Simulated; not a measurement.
# PF2 (doublet): PBE, BLYP, r2SCAN, B97M-V, PBE0, B3LYP, wB97M-V, B2PLYP over vertical spin and charge gaps, def2-QZVPP, part 2 of 3

Gaussian basis; def2-QZVPP, all electrons in the functionals, frozen cores in the correlation of double hybrids and RPA.

### Step 14. B97M-V, charge 0, doublet

Contents of in.yaml:

```yaml
crystal:
  periodic: [false, false, false]
  atoms:
    - {symbol: F, position_ang: [0.000000, -0.463276, 1.202212]}
    - {symbol: P, position_ang: [0.000000, 0.568321, 0.000000]}
    - {symbol: F, position_ang: [0.000000, -0.463276, -1.202212]}
basis:
  gaussian: {orbitals: "def2-QZVPP.json"}
magnetization: {spin_polarized: true, initial_magnetization: 1}
hamiltonian: {xc: {name: B97M-V}}
```

Run with:

```console
> dft run in.yaml --threads 2 --pin off --events-out ev --progress --plain --max-ram 23808MiB --backend cuda --devices 0, --max-vram 18GiB
```

Standard output (excerpt; [...] marks lines left out):

```text
Functional definition: B97M-V
  name "B97M-V"
  cite "Mardirossian & Head-Gordon, J. Chem. Phys. 142, 074111 (2015) doi:10.1063/1.4907719"
  cite "Becke, J. Chem. Phys. 107, 8554 (1997) doi:10.1063/1.475007"
  cite "Vydrov & Van Voorhis, J. Chem. Phys. 133, 244103 (2010) doi:10.1063/1.3521275"
  # Of w^i u^j: cxij and so on, Table III.
[...]
  gx(w, u) = cx00 + cx01*u + cx02*u^2 + (cx10 + cx11*u)*w
[...]
  gos(w, u) = cos00 + cos01*u + cos03*u^3 + cos10*w + cos32*w^3*u^2
[...]
      + integral(e_c_pw_mod_opposite_spin*gos(b97_w_opposite, b97_u_opposite)) + vv10(b, c)
716 factors; their error is unknown
[...]
mean field -14721.97274709 eV, -541.0225195439 hartree, gradient 1.1e-5 eV, S^2 0.755712; 0 other end points of the search recorded, 0 dependent functions left out
reference -14721.97279054 eV, -541.0225211406 hartree; 17, 16 occupied and 167, 168 virtual orbitals, 716 factors
Total energy: -14721.97279054 eV, -541.0225211406 hartree
```

Wall time 1.8 s (1 × H100 (card shared with other runs) with 2 threads of AMD EPYC 7R13, shared host); peak host memory 0.85 GiB.

From the report: ⟨S²⟩ of the determinant 0.756 (pure doublet: 0.75).

### Step 15. B97M-V, charge 0, quartet

in.yaml: that of step 14 with these lines changed.

```diff
@@ -8,3 +8,3 @@
   gaussian: {orbitals: "def2-QZVPP.json"}
-magnetization: {spin_polarized: true, initial_magnetization: 1}
+magnetization: {spin_polarized: true, initial_magnetization: 3}
 hamiltonian: {xc: {name: B97M-V}}
```

The command is unchanged.

Standard output (excerpt; [...] marks lines left out):

```text
Functional definition: B97M-V
  name "B97M-V"
  cite "Mardirossian & Head-Gordon, J. Chem. Phys. 142, 074111 (2015) doi:10.1063/1.4907719"
  cite "Becke, J. Chem. Phys. 107, 8554 (1997) doi:10.1063/1.475007"
  cite "Vydrov & Van Voorhis, J. Chem. Phys. 133, 244103 (2010) doi:10.1063/1.3521275"
  # Of w^i u^j: cxij and so on, Table III.
[...]
  gx(w, u) = cx00 + cx01*u + cx02*u^2 + (cx10 + cx11*u)*w
[...]
  gos(w, u) = cos00 + cos01*u + cos03*u^3 + cos10*w + cos32*w^3*u^2
[...]
      + integral(e_c_pw_mod_opposite_spin*gos(b97_w_opposite, b97_u_opposite)) + vv10(b, c)
716 factors; their error is unknown
[...]
mean field -14715.62367135 eV, -540.7891953141 hartree, gradient 5.8e-5 eV, S^2 3.754065; 0 other end points of the search recorded, 0 dependent functions left out
reference -14715.62372109 eV, -540.7891971421 hartree; 18, 15 occupied and 166, 169 virtual orbitals, 716 factors
Total energy: -14715.62372109 eV, -540.7891971421 hartree
```

Wall time 1.8 s (1 × H100 (card shared with other runs) with 2 threads of AMD EPYC 7R13, shared host); peak host memory 0.85 GiB.

From the report: ⟨S²⟩ of the determinant 3.754 (pure quartet: 3.75).

From charge 0, doublet: +146.4 kcal/mol.

### Step 16. B97M-V, charge 1, singlet

in.yaml: that of step 15 with these lines changed.

```diff
@@ -8,3 +8,3 @@
   gaussian: {orbitals: "def2-QZVPP.json"}
-magnetization: {spin_polarized: true, initial_magnetization: 3}
+total_charge: 1
 hamiltonian: {xc: {name: B97M-V}}
```

The command is unchanged.

Standard output (excerpt; [...] marks lines left out):

```text
Functional definition: B97M-V
  name "B97M-V"
  cite "Mardirossian & Head-Gordon, J. Chem. Phys. 142, 074111 (2015) doi:10.1063/1.4907719"
  cite "Becke, J. Chem. Phys. 107, 8554 (1997) doi:10.1063/1.475007"
  cite "Vydrov & Van Voorhis, J. Chem. Phys. 133, 244103 (2010) doi:10.1063/1.3521275"
  # Of w^i u^j: cxij and so on, Table III.
[...]
  gx(w, u) = cx00 + cx01*u + cx02*u^2 + (cx10 + cx11*u)*w
[...]
  gos(w, u) = cos00 + cos01*u + cos03*u^3 + cos10*w + cos32*w^3*u^2
[...]
      + integral(e_c_pw_mod_opposite_spin*gos(b97_w_opposite, b97_u_opposite)) + vv10(b, c)
716 factors; their error is unknown
[...]
mean field -14712.88045890 eV, -540.6883841158 hartree, gradient 1.4e-5 eV, S^2 0.000000; 0 other end points of the search recorded, 0 dependent functions left out
reference -14712.88049506 eV, -540.6883854448 hartree; 16, 16 occupied and 168, 168 virtual orbitals, 716 factors
Total energy: -14712.88049506 eV, -540.6883854448 hartree
```

Wall time 1.3 s (1 × H100 (card shared with other runs) with 2 threads of AMD EPYC 7R13, shared host); peak host memory 0.8 GiB.

From charge 0, doublet: +209.7 kcal/mol.

### Step 17. B97M-V, charge 1, triplet

in.yaml: that of step 16 with these lines changed.

```diff
@@ -9,2 +9,3 @@
 total_charge: 1
+magnetization: {spin_polarized: true, initial_magnetization: 2}
 hamiltonian: {xc: {name: B97M-V}}
```

Launched as before.

Standard output (excerpt; [...] marks lines left out):

```text
Functional definition: B97M-V
  name "B97M-V"
  cite "Mardirossian & Head-Gordon, J. Chem. Phys. 142, 074111 (2015) doi:10.1063/1.4907719"
  cite "Becke, J. Chem. Phys. 107, 8554 (1997) doi:10.1063/1.475007"
  cite "Vydrov & Van Voorhis, J. Chem. Phys. 133, 244103 (2010) doi:10.1063/1.3521275"
  # Of w^i u^j: cxij and so on, Table III.
[...]
  gx(w, u) = cx00 + cx01*u + cx02*u^2 + (cx10 + cx11*u)*w
[...]
  gos(w, u) = cos00 + cos01*u + cos03*u^3 + cos10*w + cos32*w^3*u^2
[...]
      + integral(e_c_pw_mod_opposite_spin*gos(b97_w_opposite, b97_u_opposite)) + vv10(b, c)
716 factors; their error is unknown
[...]
mean field -14709.05512594 eV, -540.5478057227 hartree, gradient 1.5e-5 eV, S^2 2.003650; 0 other end points of the search recorded, 0 dependent functions left out
reference -14709.05517037 eV, -540.5478073553 hartree; 17, 15 occupied and 167, 169 virtual orbitals, 716 factors
Total energy: -14709.05517037 eV, -540.5478073553 hartree
```

Wall time 1.7 s (1 × H100 (card shared with other runs) with 2 threads of AMD EPYC 7R13, shared host); peak host memory 0.85 GiB.

From the report: ⟨S²⟩ of the determinant 2.004 (pure triplet: 2.00).

From charge 0, doublet: +297.9 kcal/mol.

### Step 18. PBE0, charge 0, doublet

in.yaml: that of step 17 with these lines changed.

```diff
@@ -8,4 +8,4 @@
   gaussian: {orbitals: "def2-QZVPP.json"}
-total_charge: 1
-magnetization: {spin_polarized: true, initial_magnetization: 2}
-hamiltonian: {xc: {name: B97M-V}}
+magnetization: {spin_polarized: true, initial_magnetization: 1}
+hamiltonian: {xc: {name: PBE0}}
+output: {orbitals: {seedname: orbitals}}
```

Same command.

Standard output (excerpt; [...] marks lines left out):

```text
Functional definition: PBE0
  name "PBE0"
  cite "Adamo & Barone, J. Chem. Phys. 110, 6158 (1999) doi:10.1063/1.478522"
  cite "Perdew, Burke & Ernzerhof, Phys. Rev. Lett. 77, 3865 (1996) doi:10.1103/PhysRevLett.77.3865"
  parent pbe
[...]
748 factors; their error is unknown
[...]
mean field -14717.86180965 eV, -540.8714453796 hartree, gradient 1.5e-5 eV, S^2 0.759051; 0 other end points of the search recorded, 0 dependent functions left out
reference -14717.86183279 eV, -540.8714462298 hartree; 17, 16 occupied and 167, 168 virtual orbitals, 748 factors
Total energy: -14717.86183279 eV, -540.8714462298 hartree
```

Run time: 1.5 s. Hardware: 1 × H100 (card shared with other runs) with 2 threads of AMD EPYC 7R13, shared host; peak host memory 0.81 GiB.

From the report: ⟨S²⟩ of the determinant 0.759 (pure doublet: 0.75).

### Step 19. PBE0, charge 0, quartet

in.yaml: that of step 18 with these lines changed.

```diff
@@ -8,3 +8,3 @@
   gaussian: {orbitals: "def2-QZVPP.json"}
-magnetization: {spin_polarized: true, initial_magnetization: 1}
+magnetization: {spin_polarized: true, initial_magnetization: 3}
 hamiltonian: {xc: {name: PBE0}}
```

Same command.

Standard output (excerpt; [...] marks lines left out):

```text
Functional definition: PBE0
  name "PBE0"
  cite "Adamo & Barone, J. Chem. Phys. 110, 6158 (1999) doi:10.1063/1.478522"
  cite "Perdew, Burke & Ernzerhof, Phys. Rev. Lett. 77, 3865 (1996) doi:10.1103/PhysRevLett.77.3865"
  parent pbe
[...]
748 factors; their error is unknown
[...]
mean field -14711.65874049 eV, -540.6434867926 hartree, gradient 5.9e-5 eV, S^2 3.753942; 1 other end points of the search recorded, 0 dependent functions left out
reference -14711.65876751 eV, -540.6434877854 hartree; 18, 15 occupied and 166, 169 virtual orbitals, 748 factors
Total energy: -14711.65876751 eV, -540.6434877854 hartree
```

It took 1.6 s on 1 × H100 (card shared with other runs) with 2 threads of AMD EPYC 7R13, shared host; peak host memory 0.81 GiB.

From the report: ⟨S²⟩ of the determinant 3.754 (pure quartet: 3.75).

From charge 0, doublet: +143.0 kcal/mol.

### Step 20. PBE0, charge 1, singlet

in.yaml: that of step 19 with these lines changed.

```diff
@@ -8,3 +8,3 @@
   gaussian: {orbitals: "def2-QZVPP.json"}
-magnetization: {spin_polarized: true, initial_magnetization: 3}
+total_charge: 1
 hamiltonian: {xc: {name: PBE0}}
```

The command is unchanged.

Standard output (excerpt; [...] marks lines left out):

```text
Functional definition: PBE0
  name "PBE0"
  cite "Adamo & Barone, J. Chem. Phys. 110, 6158 (1999) doi:10.1063/1.478522"
  cite "Perdew, Burke & Ernzerhof, Phys. Rev. Lett. 77, 3865 (1996) doi:10.1103/PhysRevLett.77.3865"
  parent pbe
[...]
748 factors; their error is unknown
[...]
mean field -14708.59953130 eV, -540.5310629285 hartree, gradient 2.5e-5 eV, S^2 0.000000; 0 other end points of the search recorded, 0 dependent functions left out
reference -14708.59955056 eV, -540.5310636361 hartree; 16, 16 occupied and 168, 168 virtual orbitals, 748 factors
Total energy: -14708.59955056 eV, -540.5310636361 hartree
```

Wall time 1.4 s (1 × H100 (card shared with other runs) with 2 threads of AMD EPYC 7R13, shared host); peak host memory 0.79 GiB.

From charge 0, doublet: +213.6 kcal/mol.

### Step 21. PBE0, charge 1, triplet

in.yaml: that of step 20 with these lines changed.

```diff
@@ -9,2 +9,3 @@
 total_charge: 1
+magnetization: {spin_polarized: true, initial_magnetization: 2}
 hamiltonian: {xc: {name: PBE0}}
```

The command is unchanged.

Standard output (excerpt; [...] marks lines left out):

```text
Functional definition: PBE0
  name "PBE0"
  cite "Adamo & Barone, J. Chem. Phys. 110, 6158 (1999) doi:10.1063/1.478522"
  cite "Perdew, Burke & Ernzerhof, Phys. Rev. Lett. 77, 3865 (1996) doi:10.1103/PhysRevLett.77.3865"
  parent pbe
[...]
748 factors; their error is unknown
[...]
mean field -14704.95933196 eV, -540.3972880699 hartree, gradient 1.5e-5 eV, S^2 2.004773; 0 other end points of the search recorded, 0 dependent functions left out
reference -14704.95935522 eV, -540.3972889250 hartree; 17, 15 occupied and 167, 169 virtual orbitals, 748 factors
Total energy: -14704.95935522 eV, -540.3972889250 hartree
```

It took 1.6 s on 1 × H100 (card shared with other runs) with 2 threads of AMD EPYC 7R13, shared host; peak host memory 0.81 GiB.

From the report: ⟨S²⟩ of the determinant 2.005 (pure triplet: 2.00).

From charge 0, doublet: +297.5 kcal/mol.

### Step 22. B3LYP, charge 0, doublet

Contents of in.yaml:

```yaml
crystal:
  periodic: [false, false, false]
  atoms:
    - {symbol: F, position_ang: [0.000000, -0.463276, 1.202212]}
    - {symbol: P, position_ang: [0.000000, 0.568321, 0.000000]}
    - {symbol: F, position_ang: [0.000000, -0.463276, -1.202212]}
basis:
  gaussian: {orbitals: "def2-QZVPP.json"}
magnetization: {spin_polarized: true, initial_magnetization: 1}
hamiltonian: {xc: {name: B3LYP}}
```

Launched as before.

Standard output (excerpt; [...] marks lines left out):

```text
Functional definition: B3LYP
  name "B3LYP"
  cite "Stephens, Devlin, Chabalowski & Frisch, J. Phys. Chem. 98, 11623 (1994) doi:10.1021/j100096a001"
  cite "Becke, Phys. Rev. A 38, 3098 (1988) doi:10.1103/PhysRevA.38.3098"
  cite "Lee, Yang & Parr, Phys. Rev. B 37, 785 (1988) doi:10.1103/PhysRevB.37.785"
  cite "Vosko, Wilk & Nusair, Can. J. Phys. 58, 1200 (1980) doi:10.1139/p80-159"
[...]
741 factors; their error is unknown
[...]
mean field -14727.13063029 eV, -541.2120682555 hartree, gradient 6.0e-6 eV, S^2 0.756390; 0 other end points of the search recorded, 0 dependent functions left out
reference -14727.13081123 eV, -541.2120749049 hartree; 17, 16 occupied and 167, 168 virtual orbitals, 741 factors
Total energy: -14727.13081123 eV, -541.2120749049 hartree
```

Wall time 1.4 s (1 × H100 (card shared with other runs) with 2 threads of AMD EPYC 7R13, shared host); peak host memory 0.81 GiB.

From the report: ⟨S²⟩ of the determinant 0.756 (pure doublet: 0.75).

### Step 23. B3LYP, charge 0, quartet

in.yaml: that of step 22 with these lines changed.

```diff
@@ -8,3 +8,3 @@
   gaussian: {orbitals: "def2-QZVPP.json"}
-magnetization: {spin_polarized: true, initial_magnetization: 1}
+magnetization: {spin_polarized: true, initial_magnetization: 3}
 hamiltonian: {xc: {name: B3LYP}}
```

Launched as before.

Standard output (excerpt; [...] marks lines left out):

```text
Functional definition: B3LYP
  name "B3LYP"
  cite "Stephens, Devlin, Chabalowski & Frisch, J. Phys. Chem. 98, 11623 (1994) doi:10.1021/j100096a001"
  cite "Becke, Phys. Rev. A 38, 3098 (1988) doi:10.1103/PhysRevA.38.3098"
  cite "Lee, Yang & Parr, Phys. Rev. B 37, 785 (1988) doi:10.1103/PhysRevB.37.785"
  cite "Vosko, Wilk & Nusair, Can. J. Phys. 58, 1200 (1980) doi:10.1139/p80-159"
[...]
741 factors; their error is unknown
[...]
mean field -14720.64545199 eV, -540.9737423487 hartree, gradient 1.5e-5 eV, S^2 3.753608; 1 other end points of the search recorded, 0 dependent functions left out
reference -14720.64564840 eV, -540.9737495667 hartree; 18, 15 occupied and 166, 169 virtual orbitals, 741 factors
Total energy: -14720.64564840 eV, -540.9737495667 hartree
```

Run time: 1.6 s. Hardware: 1 × H100 (card shared with other runs) with 2 threads of AMD EPYC 7R13, shared host; peak host memory 0.81 GiB.

From the report: ⟨S²⟩ of the determinant 3.754 (pure quartet: 3.75).

From charge 0, doublet: +149.6 kcal/mol.

### Step 24. B3LYP, charge 1, singlet

in.yaml: that of step 23 with these lines changed.

```diff
@@ -8,3 +8,3 @@
   gaussian: {orbitals: "def2-QZVPP.json"}
-magnetization: {spin_polarized: true, initial_magnetization: 3}
+total_charge: 1
 hamiltonian: {xc: {name: B3LYP}}
```

Launched as before.

Standard output (excerpt; [...] marks lines left out):

```text
Functional definition: B3LYP
  name "B3LYP"
  cite "Stephens, Devlin, Chabalowski & Frisch, J. Phys. Chem. 98, 11623 (1994) doi:10.1021/j100096a001"
  cite "Becke, Phys. Rev. A 38, 3098 (1988) doi:10.1103/PhysRevA.38.3098"
  cite "Lee, Yang & Parr, Phys. Rev. B 37, 785 (1988) doi:10.1103/PhysRevB.37.785"
  cite "Vosko, Wilk & Nusair, Can. J. Phys. 58, 1200 (1980) doi:10.1139/p80-159"
[...]
741 factors; their error is unknown
[...]
mean field -14717.90742556 eV, -540.8731217334 hartree, gradient 3.6e-5 eV, S^2 0.000000; 0 other end points of the search recorded, 0 dependent functions left out
reference -14717.90759937 eV, -540.8731281208 hartree; 16, 16 occupied and 168, 168 virtual orbitals, 741 factors
Total energy: -14717.90759937 eV, -540.8731281208 hartree
```

Wall time 1.1 s (1 × H100 (card shared with other runs) with 2 threads of AMD EPYC 7R13, shared host); peak host memory 0.79 GiB.

From charge 0, doublet: +212.7 kcal/mol.

### Step 25. B3LYP, charge 1, triplet

in.yaml: that of step 24 with these lines changed.

```diff
@@ -9,2 +9,3 @@
 total_charge: 1
+magnetization: {spin_polarized: true, initial_magnetization: 2}
 hamiltonian: {xc: {name: B3LYP}}
```

Launched as before.

Standard output (excerpt; [...] marks lines left out):

```text
Functional definition: B3LYP
  name "B3LYP"
  cite "Stephens, Devlin, Chabalowski & Frisch, J. Phys. Chem. 98, 11623 (1994) doi:10.1021/j100096a001"
  cite "Becke, Phys. Rev. A 38, 3098 (1988) doi:10.1103/PhysRevA.38.3098"
  cite "Lee, Yang & Parr, Phys. Rev. B 37, 785 (1988) doi:10.1103/PhysRevB.37.785"
  cite "Vosko, Wilk & Nusair, Can. J. Phys. 58, 1200 (1980) doi:10.1139/p80-159"
[...]
741 factors; their error is unknown
[...]
mean field -14714.07848427 eV, -540.7324107362 hartree, gradient 1.3e-5 eV, S^2 2.004415; 0 other end points of the search recorded, 0 dependent functions left out
reference -14714.07866463 eV, -540.7324173644 hartree; 17, 15 occupied and 167, 169 virtual orbitals, 741 factors
Total energy: -14714.07866463 eV, -540.7324173644 hartree
```

It took 1.4 s on 1 × H100 (card shared with other runs) with 2 threads of AMD EPYC 7R13, shared host; peak host memory 0.8 GiB.

From the report: ⟨S²⟩ of the determinant 2.004 (pure triplet: 2.00).

From charge 0, doublet: +301.0 kcal/mol.

[end of part 2 of 3]
